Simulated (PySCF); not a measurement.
# Allyl Fluoride (C3H5F): NMR shifts at several levels of theory, part 1 of 2

Aim: compute the NMR shifts of Allyl Fluoride (C3H5F) (`C=CCF`) at several levels, and see how far they spread and what each costs.

Programs: PySCF 2.14.0, with density-fitted response routines of our own. Each step states its level of theory. These are calculated values for one molecule in the gas phase, unless marked as measured. Atoms are numbered from 0 throughout.

**Measured values to compare with.**

G. Saielli, R. Bini, A. Bagno, Computational 19F NMR. 2. Organic compounds, RSC Adv. 2014, ESI (exp. from Berger-Braun-Kalinowski 1994 and Everett 1995) reports: ¹⁹F shift of F3 against CFCl3 (phase not stated) -216.7 ppm.

The results are compared with them further down.

## Step 1: Starting geometry

9 atoms, charge 0, multiplicity 1; geometry from: MMFF94s.

Bonds of the start (Å): C0–C1 1.34, C1–C2 1.50, C2–F3 1.36, C0–H4 1.09, C0–H5 1.09, C1–H6 1.09, C2–H7 1.09, C2–H8 1.09.

## Step 2: Optimising the geometry at PBE0-D3(BJ)/def2-SVP

The job: settings as JSON, then the geometry in Å.

```
{"job": {"xc": "PBE0", "basis": "def2-SVP", "d3": "d3bj", "grid": 1, "kind": "geom"}, "charge": 0, "multiplicity": 1}
C      1.300945     0.335107     0.350015
C      0.323283    -0.075052    -0.468975
C     -1.113527    -0.224414    -0.080417
F     -1.322113     0.108867     1.222434
H      1.096748     0.593135     1.385826
H      2.325211     0.421357     0.001999
H      0.568330    -0.323770    -1.498051
H     -1.741928     0.425017    -0.696382
H     -1.436949    -1.260249    -0.216448
```

On the command line:

```sh
$ OMP_NUM_THREADS=1 python probes_run.py task.json out
```

This one command runs all jobs of the session in turn.

What it wrote:

```text
step   0  E = -216.73512452  max force = 0.011989
step   1  E = -216.73518916  max force = 0.003288
step   2  E = -216.73546441  max force = 0.001867
step   3  E = -216.73560365  max force = 0.002020
step   4  E = -216.73568741  max force = 0.002530
step   5  E = -216.73577058  max force = 0.001542
step   6  E = -216.73580100  max force = 0.000910
step   7  E = -216.73580843  max force = 0.000208
optimisation converged
```

Wall time 14 s (1 thread of Arm Neoverse V1, shared host); peak memory 0.33 GiB.

Relaxation path:

| step | energy from step 0 (eV) | largest force component (eV/Å) |
| --- | --- | --- |
| 0 | 0.0000 | 0.6165 |
| 1 | -0.0018 | 0.1691 |
| 2 | -0.0092 | 0.0960 |
| 3 | -0.0130 | 0.1039 |
| 4 | -0.0153 | 0.1301 |
| 5 | -0.0176 | 0.0793 |
| 6 | -0.0184 | 0.0468 |
| 7 | -0.0186 | 0.0107 |

Close pairs (by a distance rule), those that changed most:

| bond | before (Å) | after (Å) | change (Å) |
| --- | --- | --- | --- |
| C2–H7 | 1.094 | 1.107 | +0.013 |
| C2–H8 | 1.094 | 1.107 | +0.013 |
| C1–H6 | 1.087 | 1.097 | +0.010 |
| C0–C1 | 1.340 | 1.331 | -0.008 |
| C0–H5 | 1.085 | 1.092 | +0.007 |
| C2–F3 | 1.361 | 1.368 | +0.007 |
| C0–H4 | 1.087 | 1.093 | +0.006 |
| C1–C2 | 1.496 | 1.491 | -0.005 |

The end geometry stands in the next job.

| at the end point | value |
| --- | --- |
| point group (found at 0.08 Å tolerance) | Cs |
| rotational constants (GHz, main isotopes) | 17.413, 6.047, 4.620 |
| dipole moment (D) | 1.64 |

## Step 3: Shielding tensors: WP04/pcSseg-2

The job: settings as JSON, then the geometry in Å.

```
{"job": {"kind": "nmr", "xc": "WP04", "basis": "pcSseg-2", "pop": false}, "charge": 0, "multiplicity": 1}
C      1.118921     0.794030     0.174286
C      0.303750    -0.020386    -0.492575
C     -0.957097    -0.584548     0.068715
F     -1.181206    -0.163536     1.350378
H      0.888334     1.093477     1.199720
H      2.032851     1.181972    -0.281281
H      0.531211    -0.323055    -1.522014
H     -1.819459    -0.287418    -0.557923
H     -0.917211    -1.690413     0.060707
```

Level: GIAO WP04/pcSseg-2 NMR shielding, non-relativistic, gas phase.

What it wrote:

```text
coarse grid: 7448 points
cycle   1  E = -221.8358880378  dE =  2.686e-01  |g| = 8.217e-01  |ddm| = 1.845e+00
cycle   2  E = -221.6785770594  dE =  1.573e-01  |g| = 1.282e+00  |ddm| = 1.326e+00
cycle   3  E = -221.9460305235  dE = -2.675e-01  |g| = 1.556e-01  |ddm| = 9.412e-01
cycle   4  E = -221.9503992234  dE = -4.369e-03  |g| = 6.153e-02  |ddm| = 1.219e-01
cycle   5  E = -221.9511804905  dE = -7.813e-04  |g| = 2.778e-02  |ddm| = 4.913e-02
cycle   6  E = -221.9513601665  dE = -1.797e-04  |g| = 5.723e-03  |ddm| = 1.848e-02
cycle   7  E = -221.9513682122  dE = -8.046e-06  |g| = 6.270e-04  |ddm| = 3.909e-03
final grid: 72088 points
cycle   8  E = -221.9550463589  dE = -1.099e-04  |g| = 7.697e-03  |ddm| = 4.528e-02
cycle   9  E = -221.9550365348  dE =  9.824e-06  |g| = 1.076e-02  |ddm| = 9.893e-03
cycle  10  E = -221.9550588929  dE = -2.236e-05  |g| = 1.340e-03  |ddm| = 5.627e-03
cycle  11  E = -221.9550591332  dE = -2.403e-07  |g| = 5.359e-04  |ddm| = 1.044e-03
cycle  12  E = -221.9550591812  dE = -4.801e-08  |g| = 2.293e-04  |ddm| = 3.946e-04
cycle  13  E = -221.9550591940  dE = -1.281e-08  |g| = 5.813e-05  |ddm| = 1.643e-04
cycle  14  E = -221.9550591948  dE = -7.668e-10  |g| = 4.696e-06  |ddm| = 3.621e-05
converged SCF energy = -221.9550591948

GIAO shielding tensors (ppm)
atom      isotropic    diamagn.    paramagn.     s11        s22        s33       span
  0 C       49.506     252.941    -203.435    -70.639     55.414    163.743    234.382
  1 C       28.172     254.755    -226.583    -94.592     45.559    133.549    228.141
  2 C       84.066     236.203    -152.138     53.796     62.255    136.146     82.350
  3 F      419.429     472.061     -52.632    388.936    433.854    435.497     46.561
  4 H       26.011      31.265      -5.254     23.110     24.857     30.067      6.956
  5 H       26.383      30.102      -3.719     23.905     25.982     29.262      5.357
  6 H       25.868      31.175      -5.307     24.485     25.276     27.843      3.357
  7 H       26.804      28.428      -1.624     23.295     26.503     30.615      7.320
  8 H       26.802      28.429      -1.627     23.300     26.498     30.609      7.309
```

It took 14 s on 1 thread of Arm Neoverse V1, shared host; peak memory 0.77 GiB.

The references, computed at this level on geometries of the same kind, shield at (ppm): ¹H TMS 31.61, ¹³C TMS 172.1, ¹⁹F CFCl3 177.3. Their shielding less the atom's gives the shift. The references are single molecules in the gas phase, so shifts against H2O, NH3, PH3, H3PO4 or CFCl3 are not on the usual liquid scales and can be off by tens of ppm. Atoms listed in one row are averaged.

| atoms | environment | σ (ppm) | δ (ppm) | measured |
| --- | --- | --- | --- | --- |
| C1 | alkene CH | 28.2 | 143.9 | – |
| C0 | terminal =CH2 carbon | 49.5 | 122.6 | – |
| C2 | allylic sp3 CH2 bonded to F | 84.1 | 88.0 | – |
| H6 | hydrogen on an alkene CH | 25.87 | 5.74 | – |
| H4 | hydrogen on a terminal =CH2 carbon | 26.01 | 5.60 | – |
| H5 | hydrogen on a terminal =CH2 carbon | 26.38 | 5.23 | – |
| H7, H8 | hydrogen on an allylic sp3 CH2 bonded to F | 26.80 | 4.81 | – |
| F3 | fluorine on an sp3 carbon | 419.4 | -242.1 | -216.7 |

Measured values: G. Saielli, R. Bini, A. Bagno, Computational 19F NMR. 2. Organic compounds, RSC Adv. 2014, ESI (exp. from Berger-Braun-Kalinowski 1994 and Everett 1995), against CFCl3.

## Step 4: Shielding tensors: B97-2/pcSseg-2

Settings changed since step 3:

```diff
@@ -1,2 +1,2 @@
-{"job": {"kind": "nmr", "xc": "WP04", "basis": "pcSseg-2", "pop": false}, "charge": 0, "multiplicity": 1}
+{"job": {"kind": "nmr", "xc": "B97-2", "basis": "pcSseg-2", "pop": false}, "charge": 0, "multiplicity": 1}
 C      1.118921     0.794030     0.174286
```

Method: GIAO B97-2/pcSseg-2 NMR shielding, non-relativistic, gas phase.

What it wrote:

```text
coarse grid: 7448 points
cycle   1  E = -217.1027617625  dE =  2.908e-01  |g| = 5.324e-01  |ddm| = 1.895e+00
cycle   2  E = -217.0528964897  dE =  4.987e-02  |g| = 7.767e-01  |ddm| = 8.171e-01
cycle   3  E = -217.1526959066  dE = -9.980e-02  |g| = 8.240e-02  |ddm| = 5.218e-01
cycle   4  E = -217.1538835430  dE = -1.188e-03  |g| = 3.616e-02  |ddm| = 6.586e-02
cycle   5  E = -217.1541871064  dE = -3.036e-04  |g| = 1.049e-02  |ddm| = 2.649e-02
cycle   6  E = -217.1542100414  dE = -2.293e-05  |g| = 3.437e-03  |ddm| = 7.932e-03
cycle   7  E = -217.1542128632  dE = -2.822e-06  |g| = 2.044e-04  |ddm| = 2.179e-03
final grid: 72088 points
cycle   8  E = -217.1521252211  dE = -7.680e-05  |g| = 5.444e-03  |ddm| = 4.165e-02
cycle   9  E = -217.1521219699  dE =  3.251e-06  |g| = 7.153e-03  |ddm| = 7.135e-03
cycle  10  E = -217.1521292734  dE = -7.304e-06  |g| = 6.800e-04  |ddm| = 4.140e-03
cycle  11  E = -217.1521293396  dE = -6.616e-08  |g| = 3.161e-04  |ddm| = 5.284e-04
cycle  12  E = -217.1521293626  dE = -2.308e-08  |g| = 1.006e-04  |ddm| = 2.450e-04
cycle  13  E = -217.1521293650  dE = -2.365e-09  |g| = 2.454e-05  |ddm| = 7.010e-05
cycle  14  E = -217.1521293652  dE = -1.432e-10  |g| = 1.730e-06  |ddm| = 1.596e-05
converged SCF energy = -217.1521293652

GIAO shielding tensors (ppm)
atom      isotropic    diamagn.    paramagn.     s11        s22        s33       span
  0 C       63.869     252.792    -188.923    -53.165     68.573    176.199    229.365
  1 C       39.577     256.012    -216.435    -81.692     55.873    144.550    226.242
  2 C       97.784     235.839    -138.055     69.648     75.753    147.950     78.302
  3 F      426.789     468.952     -42.163    382.547    446.776    451.045     68.498
  4 H       25.580      31.070      -5.490     22.710     24.457     29.572      6.862
  5 H       25.940      29.941      -4.001     23.343     25.541     28.937      5.594
  6 H       25.244      31.202      -5.958     23.773     24.726     27.231      3.458
  7 H       26.418      28.060      -1.642     22.718     26.123     30.412      7.694
  8 H       26.416      28.061      -1.645     22.724     26.118     30.406      7.682
```

Wall time 13 s (1 thread of Arm Neoverse V1, shared host); peak memory 0.77 GiB.

In short: δ C1 143.9, C0 119.6, C2 85.7, F3 -249.4, H6 6.12, H4 5.78 ppm.

## Step 5: Shielding tensors: BHandHLYP/pcSseg-2

Settings changed since step 4:

```diff
@@ -1,2 +1,2 @@
-{"job": {"kind": "nmr", "xc": "B97-2", "basis": "pcSseg-2", "pop": false}, "charge": 0, "multiplicity": 1}
+{"job": {"kind": "nmr", "xc": "BHandHLYP", "basis": "pcSseg-2", "pop": false}, "charge": 0, "multiplicity": 1}
 C      1.118921     0.794030     0.174286
```

With the program's defaults for keys left out, this is: GIAO BHandHLYP/pcSseg-2 NMR shielding, non-relativistic, gas phase.

What it wrote:

```text
coarse grid: 7448 points
cycle   1  E = -217.0611659268  dE =  3.743e-01  |g| = 5.037e-01  |ddm| = 1.873e+00
cycle   2  E = -217.0616192304  dE = -4.533e-04  |g| = 5.535e-01  |ddm| = 5.460e-01
cycle   3  E = -217.1089652116  dE = -4.735e-02  |g| = 4.846e-02  |ddm| = 2.862e-01
cycle   4  E = -217.1093198669  dE = -3.547e-04  |g| = 2.419e-02  |ddm| = 3.507e-02
cycle   5  E = -217.1094547493  dE = -1.349e-04  |g| = 5.173e-03  |ddm| = 1.971e-02
cycle   6  E = -217.1094606124  dE = -5.863e-06  |g| = 1.751e-03  |ddm| = 3.968e-03
final grid: 72088 points
cycle   7  E = -217.1119154138  dE = -2.643e-05  |g| = 2.839e-03  |ddm| = 2.421e-02
cycle   8  E = -217.1119151202  dE =  2.936e-07  |g| = 3.072e-03  |ddm| = 3.597e-03
cycle   9  E = -217.1119171729  dE = -2.053e-06  |g| = 3.209e-04  |ddm| = 1.839e-03
cycle  10  E = -217.1119171906  dE = -1.764e-08  |g| = 1.352e-04  |ddm| = 2.752e-04
cycle  11  E = -217.1119171946  dE = -4.039e-09  |g| = 1.236e-05  |ddm| = 1.006e-04
cycle  12  E = -217.1119171946  dE = -3.325e-11  |g| = 2.501e-06  |ddm| = 1.187e-05
converged SCF energy = -217.1119171946

GIAO shielding tensors (ppm)
atom      isotropic    diamagn.    paramagn.     s11        s22        s33       span
  0 C       60.922     251.016    -190.094    -65.083     70.672    177.177    242.261
  1 C       37.051     254.383    -217.332    -92.867     57.841    146.181    239.048
  2 C      100.869     232.276    -131.407     73.587     78.893    150.127     76.540
  3 F      438.089     468.747     -30.658    392.032    459.983    462.252     70.220
  4 H       25.621      30.835      -5.213     22.725     24.312     29.827      7.102
  5 H       26.002      30.079      -4.076     23.345     25.402     29.260      5.915
  6 H       25.395      31.075      -5.680     23.897     24.684     27.604      3.708
  7 H       26.641      28.156      -1.515     22.931     26.322     30.670      7.739
  8 H       26.639      28.156      -1.517     22.937     26.317     30.663      7.726
```

It took 12 s on 1 thread of Arm Neoverse V1, shared host; peak memory 0.77 GiB.

In short: δ C1 147.2, C0 123.3, C2 83.4, F3 -236.1, H6 6.05, H4 5.83 ppm.

## Step 6: NMR shieldings: CAM-B3LYP/pcSseg-2

Settings changed since step 5:

```diff
@@ -1,2 +1,2 @@
-{"job": {"kind": "nmr", "xc": "BHandHLYP", "basis": "pcSseg-2", "pop": false}, "charge": 0, "multiplicity": 1}
+{"job": {"kind": "nmr", "xc": "CAM-B3LYP", "basis": "pcSseg-2", "pop": false}, "charge": 0, "multiplicity": 1}
 C      1.118921     0.794030     0.174286
```

Method: GIAO CAM-B3LYP/pcSseg-2 NMR shielding, non-relativistic, gas phase.

What it wrote:

```text
coarse grid: 7448 points
cycle   1  E = -217.0845937127  dE =  3.621e-01  |g| = 5.259e-01  |ddm| = 1.871e+00
cycle   2  E = -217.0685170857  dE =  1.608e-02  |g| = 6.628e-01  |ddm| = 6.207e-01
cycle   3  E = -217.1338776744  dE = -6.536e-02  |g| = 5.302e-02  |ddm| = 3.373e-01
cycle   4  E = -217.1343139958  dE = -4.363e-04  |g| = 2.241e-02  |ddm| = 3.777e-02
cycle   5  E = -217.1344282639  dE = -1.143e-04  |g| = 4.786e-03  |ddm| = 1.919e-02
cycle   6  E = -217.1344331016  dE = -4.838e-06  |g| = 1.759e-03  |ddm| = 3.813e-03
final grid: 72088 points
cycle   7  E = -217.1376112406  dE = -4.591e-05  |g| = 3.890e-03  |ddm| = 2.599e-02
cycle   8  E = -217.1376102923  dE =  9.483e-07  |g| = 4.557e-03  |ddm| = 4.578e-03
cycle   9  E = -217.1376143275  dE = -4.035e-06  |g| = 4.923e-04  |ddm| = 2.442e-03
cycle  10  E = -217.1376143645  dE = -3.705e-08  |g| = 1.936e-04  |ddm| = 4.118e-04
cycle  11  E = -217.1376143724  dE = -7.879e-09  |g| = 2.007e-05  |ddm| = 1.427e-04
cycle  12  E = -217.1376143725  dE = -7.196e-11  |g| = 5.573e-06  |ddm| = 2.011e-05
converged SCF energy = -217.1376143725

GIAO shielding tensors (ppm)
atom      isotropic    diamagn.    paramagn.     s11        s22        s33       span
  0 C       58.199     250.600    -192.400    -66.241     64.228    176.611    242.852
  1 C       32.590     254.052    -221.462    -96.534     51.243    143.060    239.594
  2 C       95.561     231.628    -136.066     66.710     71.770    148.204     81.494
  3 F      432.309     468.770     -36.461    384.149    455.755    457.024     72.875
  4 H       25.480      30.674      -5.195     22.525     24.350     29.564      7.038
  5 H       25.855      30.092      -4.237     23.224     25.424     28.917      5.692
  6 H       25.177      30.905      -5.727     23.574     24.655     27.303      3.729
  7 H       26.387      28.158      -1.771     22.687     26.084     30.390      7.703
  8 H       26.385      28.158      -1.773     22.693     26.079     30.384      7.690
```

Run time: 17 s. Hardware: 1 thread of Arm Neoverse V1, shared host; peak memory 0.83 GiB.

Key values: δ C1 150.0, C0 124.4, C2 87.0, F3 -246.3, H6 6.16, H4 5.86 ppm.

## Step 7: Shielding tensors: wB97X-D/pcSseg-2

Settings changed since step 6:

```diff
@@ -1,2 +1,2 @@
-{"job": {"kind": "nmr", "xc": "CAM-B3LYP", "basis": "pcSseg-2", "pop": false}, "charge": 0, "multiplicity": 1}
+{"job": {"kind": "nmr", "xc": "wB97X-D", "basis": "pcSseg-2", "pop": false}, "charge": 0, "multiplicity": 1}
 C      1.118921     0.794030     0.174286
```

Method: GIAO wB97X-D/pcSseg-2 NMR shielding, non-relativistic, gas phase.

What it wrote:

```text
coarse grid: 7448 points
cycle   1  E = -217.1036027907  dE =  3.806e-01  |g| = 5.285e-01  |ddm| = 1.888e+00
cycle   2  E = -217.1001819039  dE =  3.421e-03  |g| = 6.075e-01  |ddm| = 5.306e-01
cycle   3  E = -217.1539594907  dE = -5.378e-02  |g| = 4.630e-02  |ddm| = 2.687e-01
cycle   4  E = -217.1543255740  dE = -3.661e-04  |g| = 1.861e-02  |ddm| = 3.452e-02
cycle   5  E = -217.1544089019  dE = -8.333e-05  |g| = 4.234e-03  |ddm| = 1.811e-02
cycle   6  E = -217.1544136802  dE = -4.778e-06  |g| = 1.200e-03  |ddm| = 4.144e-03
final grid: 72088 points
cycle   7  E = -217.1573012594  dE = -2.183e-04  |g| = 8.549e-03  |ddm| = 4.404e-02
cycle   8  E = -217.1572996364  dE =  1.623e-06  |g| = 9.722e-03  |ddm| = 8.160e-03
cycle   9  E = -217.1573129005  dE = -1.326e-05  |g| = 5.227e-04  |ddm| = 3.855e-03
cycle  10  E = -217.1573129539  dE = -5.338e-08  |g| = 2.974e-04  |ddm| = 6.913e-04
cycle  11  E = -217.1573129763  dE = -2.238e-08  |g| = 5.501e-05  |ddm| = 2.340e-04
cycle  12  E = -217.1573129773  dE = -1.041e-09  |g| = 2.846e-05  |ddm| = 7.822e-05
cycle  13  E = -217.1573129776  dE = -2.792e-10  |g| = 6.194e-06  |ddm| = 4.019e-05
converged SCF energy = -217.1573129776

GIAO shielding tensors (ppm)
atom      isotropic    diamagn.    paramagn.     s11        s22        s33       span
  0 C       60.549     252.558    -192.008    -62.248     66.344    177.552    239.800
  1 C       36.244     255.943    -219.698    -90.951     53.865    145.819    236.771
  2 C       98.625     234.985    -136.359     69.886     75.871    150.119     80.232
  3 F      432.065     467.937     -35.872    385.411    454.386    456.399     70.987
  4 H       25.483      30.832      -5.349     22.498     24.369     29.582      7.084
  5 H       25.856      29.929      -4.073     23.196     25.449     28.923      5.726
  6 H       25.197      31.018      -5.821     23.645     24.675     27.271      3.625
  7 H       26.493      28.100      -1.607     22.781     26.153     30.545      7.764
  8 H       26.492      28.096      -1.604     22.788     26.150     30.539      7.751
```

Wall time 16 s (1 thread of Arm Neoverse V1, shared host); peak memory 0.8 GiB.

This run: δ C1 148.2, C0 123.9, C2 85.8, F3 -245.6, H6 6.16, H4 5.87 ppm.

## Step 8: Shielding tensors: LC-wPBE/pcSseg-2

Settings changed since step 7:

```diff
@@ -1,2 +1,2 @@
-{"job": {"kind": "nmr", "xc": "wB97X-D", "basis": "pcSseg-2", "pop": false}, "charge": 0, "multiplicity": 1}
+{"job": {"kind": "nmr", "xc": "LC-wPBE", "basis": "pcSseg-2", "pop": false}, "charge": 0, "multiplicity": 1}
 C      1.118921     0.794030     0.174286
```

Level: GIAO LC-wPBE/pcSseg-2 NMR shielding, non-relativistic, gas phase.

What it wrote:

```text
coarse grid: 7448 points
cycle   1  E = -217.0363599148  dE =  4.330e-01  |g| = 5.409e-01  |ddm| = 1.870e+00
cycle   2  E = -217.0423649225  dE = -6.005e-03  |g| = 5.888e-01  |ddm| = 5.001e-01
cycle   3  E = -217.0910748434  dE = -4.871e-02  |g| = 4.642e-02  |ddm| = 2.460e-01
cycle   4  E = -217.0914877134  dE = -4.129e-04  |g| = 1.731e-02  |ddm| = 3.605e-02
cycle   5  E = -217.0915625156  dE = -7.480e-05  |g| = 4.088e-03  |ddm| = 1.753e-02
cycle   6  E = -217.0915673450  dE = -4.829e-06  |g| = 6.943e-04  |ddm| = 4.095e-03
final grid: 72088 points
cycle   7  E = -217.0936883028  dE = -1.043e-04  |g| = 7.952e-03  |ddm| = 3.434e-02
cycle   8  E = -217.0936881753  dE =  1.275e-07  |g| = 8.720e-03  |ddm| = 6.296e-03
cycle   9  E = -217.0936981636  dE = -9.988e-06  |g| = 4.724e-04  |ddm| = 3.157e-03
cycle  10  E = -217.0936982200  dE = -5.640e-08  |g| = 2.316e-04  |ddm| = 5.846e-04
cycle  11  E = -217.0936982326  dE = -1.258e-08  |g| = 3.747e-05  |ddm| = 1.574e-04
cycle  12  E = -217.0936982331  dE = -4.634e-10  |g| = 2.175e-05  |ddm| = 4.816e-05
converged SCF energy = -217.0936982331

GIAO shielding tensors (ppm)
atom      isotropic    diamagn.    paramagn.     s11        s22        s33       span
  0 C       59.381     251.816    -192.435    -69.849     65.970    182.023    251.872
  1 C       36.433     255.010    -218.577    -96.827     55.488    150.639    247.465
  2 C      101.750     233.228    -131.478     71.965     77.673    155.610     83.646
  3 F      438.595     467.574     -28.979    389.992    462.865    462.929     72.938
  4 H       25.315      30.770      -5.455     22.213     24.185     29.547      7.334
  5 H       25.688      30.028      -4.341     22.937     25.280     28.846      5.909
  6 H       25.076      30.945      -5.869     23.507     24.506     27.215      3.708
  7 H       26.459      28.197      -1.739     22.670     26.048     30.657      7.987
  8 H       26.457      28.197      -1.740     22.677     26.043     30.651      7.974
```

Wall time 23 s (1 thread of Arm Neoverse V1, shared host); peak memory 0.77 GiB.

This run: δ C1 151.9, C0 128.9, C2 86.5, F3 -235.0, H6 6.24, H4 6.00 ppm.

## Step 9: Nuclear shieldings: PBE0/STO-3G

Settings changed since step 8:

```diff
@@ -1,2 +1,2 @@
-{"job": {"kind": "nmr", "xc": "LC-wPBE", "basis": "pcSseg-2", "pop": false}, "charge": 0, "multiplicity": 1}
+{"job": {"kind": "nmr", "xc": "PBE0", "basis": "STO-3G", "pop": true}, "charge": 0, "multiplicity": 1}
 C      1.118921     0.794030     0.174286
```

With the program's defaults for keys left out, this is: GIAO PBE0/STO-3G NMR shielding, non-relativistic, gas phase.

What it wrote:

```text
coarse grid: 7448 points
cycle   1  E = -214.0069331506  dE =  3.838e-01  |g| = 3.651e-01  |ddm| = 3.678e+00
cycle   2  E = -214.0115386287  dE = -4.605e-03  |g| = 3.923e-01  |ddm| = 1.055e+00
cycle   3  E = -214.0563309818  dE = -4.479e-02  |g| = 8.062e-02  |ddm| = 5.374e-01
cycle   4  E = -214.0582076213  dE = -1.877e-03  |g| = 2.147e-02  |ddm| = 1.176e-01
cycle   5  E = -214.0583445413  dE = -1.369e-04  |g| = 3.847e-03  |ddm| = 2.942e-02
cycle   6  E = -214.0583495153  dE = -4.974e-06  |g| = 1.281e-04  |ddm| = 5.596e-03
final grid: 72088 points
cycle   7  E = -214.0369628055  dE = -5.698e-06  |g| = 3.236e-03  |ddm| = 1.099e-02
cycle   8  E = -214.0369636510  dE = -8.454e-07  |g| = 2.841e-03  |ddm| = 7.819e-03
cycle   9  E = -214.0369660559  dE = -2.405e-06  |g| = 5.275e-04  |ddm| = 3.804e-03
cycle  10  E = -214.0369661398  dE = -8.398e-08  |g| = 8.735e-05  |ddm| = 6.893e-04
cycle  11  E = -214.0369661422  dE = -2.335e-09  |g| = 8.097e-06  |ddm| = 1.166e-04
cycle  12  E = -214.0369661422  dE = -2.404e-11  |g| = 1.278e-06  |ddm| = 1.494e-05
converged SCF energy = -214.0369661422

GIAO shielding tensors (ppm)
atom      isotropic    diamagn.    paramagn.     s11        s22        s33       span
  0 C      130.710     253.352    -122.642     37.492    136.055    218.582    181.090
  1 C      123.383     252.991    -129.608     31.530    129.071    209.548    178.019
  2 C      174.928     247.603     -72.675    153.352    158.312    213.120     59.767
  3 F      457.669     453.999       3.670    408.784    481.273    482.950     74.165
  4 H       27.236      31.215      -3.979     24.528     25.291     31.887      7.359
  5 H       27.296      30.202      -2.906     24.661     26.329     30.898      6.237
  6 H       27.200      31.210      -4.010     25.402     27.462     28.736      3.334
  7 H       30.066      29.589       0.477     26.156     27.897     36.146      9.990
  8 H       30.066      29.588       0.478     26.164     27.890     36.145      9.981
```

It took 1.5 s on 1 thread of Arm Neoverse V1, shared host; peak memory 0.45 GiB.

In short: δ C1 111.3, C0 104.0, C2 59.8, F3 -153.3, H6 5.41, H4 5.37 ppm.

(Continued in part 2 of 2.)
